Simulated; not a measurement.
## BaTiO₃, first-principles data

BaTiO3:
```cif
data_BaO3Ti
_chemical_formula_sum 'Ba1 Ti1 O3'
_space_group_name_H-M_alt 'P 1'
_space_group_IT_number 1
_cell_length_a 3.97694
_cell_length_b 3.97694
_cell_length_c 3.97694
_cell_angle_alpha 90.000
_cell_angle_beta 90.000
_cell_angle_gamma 90.000
loop_
_space_group_symop_operation_xyz
  'x, y, z'
loop_
_atom_site_label
_atom_site_type_symbol
_atom_site_fract_x
_atom_site_fract_y
_atom_site_fract_z
_atom_site_occupancy
Ba1 Ba 0.50000 0.50000 0.50000 1
Ti1 Ti 0.00000 0.00000 0.00000 1
O1 O 0.50000 0.00000 0.00000 1
O2 O 0.00000 0.50000 0.00000 1
O3 O 0.00000 0.00000 0.50000 1
```

Space group Pm-3m (No. 221), cubic perovskite; conventional cell a = b = c = 3.977 Å, α = β = γ = 90.00°.

Method: plane-wave PAW HSE06. Geometry: relaxed at this level of theory. Other levels are named where they apply.

### Cell and energy

```yaml
volume_per_atom: 12.58 Å³
density: 6.16 g/cm³
```

### Electronic structure

```yaml
band_gap: 3.26 eV (indirect)
valence_band_maximum: at R
conduction_band_minimum: at Γ
smallest_direct_gap_on_the_standard_path: 3.32 eV
Gap with spin–orbit coupling: 3.23 eV (at the special points and the edges found without it)
```

### Mechanics

```yaml
Bulk modulus (Birch–Murnaghan fit): 1860 kbar
Pressure derivative B′: 4.4
```

### Charges

```yaml
bader_charges: Ba +1.59, Ti +2.40, O -1.33 e
```

Measured values beside these (the calculation is for a static lattice, so differences also hold thermal and zero-point effects unless the basis says static lattice):

| quantity | measured | HSE06 | basis and source |
|---|---|---|---|
| gap (eV) | 3.20 | 3.26 (3.23 with spin–orbit coupling) | temperature not stated; as given in Yu-ichiro Matsushita, Kazuma Nakamura, Atsushi Oshiyama, Physical Review B (2011), arXiv:1104.2769 |
| a (Å) | 4.001 | 3.977 | high temperature; as given in Yubo Zhang, Jianwei Sun, John P. Perdew et al., Physical review. B. (2017), arXiv:1702.04817 |
| B₀ (GPa) | 162 | 186 | temperature not stated; as given in Yu-ichiro Matsushita, Kazuma Nakamura, Atsushi Oshiyama, Physical Review B (2011), arXiv:1104.2769 |

This is a known high-temperature phase of the composition, computed here at zero pressure and temperature. Symmetry was held in the HSE06 relaxation; whether a distortion lowers the energy is not shown. The run is not spin-polarised. The hybrid was solved on a coarse mesh, the path and, where they were found, the r²SCAN edge points; its band edges are the extreme levels among these. Spin–orbit coupling is left out wherever it is not named.

Potentials: the earlier of the program's two PAW sets. The files were generated under PBE; for other functionals the program regenerates the frozen cores, and for LDA and PBEsol the local potential too.
